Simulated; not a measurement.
## Property card for Ru

Ru:
```xyz
2
Lattice="2.7209 0.0000 0.0000 -1.3604 2.3564 0.0000 0.0000 0.0000 4.2953" Properties=species:S:1:pos:R:3 pbc="T T T"
Ru     0.0000     1.5709     3.2214
Ru     1.3604     0.7855     1.0738
```

Space group P6_3/mmc (No. 194), hcp (Mg type); conventional cell a = b = 2.7209 Å, c = 4.2953 Å, α = β = 90.00°, γ = 120.00°.

Method: DFT-PBE with PAW potentials. The cell and atoms are relaxed at this level. Other levels are named where they apply.

Cell and energy:

```
Quantity              Result
---------------  -----------
Volume per atom     13.77 Å³
Density          12.19 g/cm³
```

Electronic structure:

```
Property                                                                     Value
------------------------------------  --------------------------------------------
Electronic character                                             metallic (no gap)
Density of states at the Fermi level  0.84 states/eV per atom (mean over ±0.08 eV)
```

Mechanics:

```
Quantity                                                                                     Result
--------------------------------------------  -----------------------------------------------------
Bulk modulus (Birch–Murnaghan fit)                                                          311 GPa
Pressure derivative B′                                                                          4.9
Elastic constants (relaxed ions, GPa)         C11 = 567, C12 = 181, C13 = 169, C33 = 637, C44 = 185
Mechanical stability                                         stable (all eigenvalues of C positive)
Hill bulk and shear moduli                                                          312 and 195 GPa
Young's modulus                                                                             485 GPa
Poisson's ratio                                                                                0.24
Debye temperature from the elastic constants                                                  552 K
```

Measured values beside these (the calculation is for a static lattice, so differences also hold thermal and zero-point effects unless the basis says static lattice):

| quantity | measured | PBE | basis and source |
|---|---|---|---|
| V (Å³/atom) | 13.45 | 13.77 | static lattice; 0 K; as given in K. Lejaeghere, V. Van Speybroeck, G. Van Oost et al., Critical reviews in solid state and materials sciences (2013), arXiv:1204.2733 |
| B₀ (GPa) | 318 | 311 | static lattice; 0 K; zero-point energy and finite temperature contributions removed; as given in Vázquez-Parga, Fernández-Martínez, Viñes, J. Chem. Theory Comput. (2023), doi:10.1021/acs.jctc.3c00612 |
| C11 (GPa) | 563 | 567 | temperature not stated; as given in Michael J. Mehl, Dimitrios A. Papaconstantopoulos, Physical review. B, Condensed matter (1996), arXiv:mtrl-th/9602003 |
| C12 (GPa) | 188 | 181 | temperature not stated; as given in Michael J. Mehl, Dimitrios A. Papaconstantopoulos, Physical review. B, Condensed matter (1996), arXiv:mtrl-th/9602003 |
| C13 (GPa) | 168 | 169 | temperature not stated; as given in Michael J. Mehl, Dimitrios A. Papaconstantopoulos, Physical review. B, Condensed matter (1996), arXiv:mtrl-th/9602003 |
| C33 (GPa) | 624 | 637 | temperature not stated; as given in Michael J. Mehl, Dimitrios A. Papaconstantopoulos, Physical review. B, Condensed matter (1996), arXiv:mtrl-th/9602003 |
| C44 (GPa) | 181 | 185 | temperature not stated; as given in Michael J. Mehl, Dimitrios A. Papaconstantopoulos, Physical review. B, Condensed matter (1996), arXiv:mtrl-th/9602003 |

The cell was relaxed with PBE under the symmetry of its start. The run is not spin-polarised. As this level gives no gap, shear constants depend on the k-mesh and smearing (Fermi–Dirac, 0.1 eV here). Axis ratios of metals converge slowly with the k-mesh, so a and c are less sure than the volume. Spin–orbit coupling is left out wherever it is not named.

Potentials: the later of the program's two PAW sets.
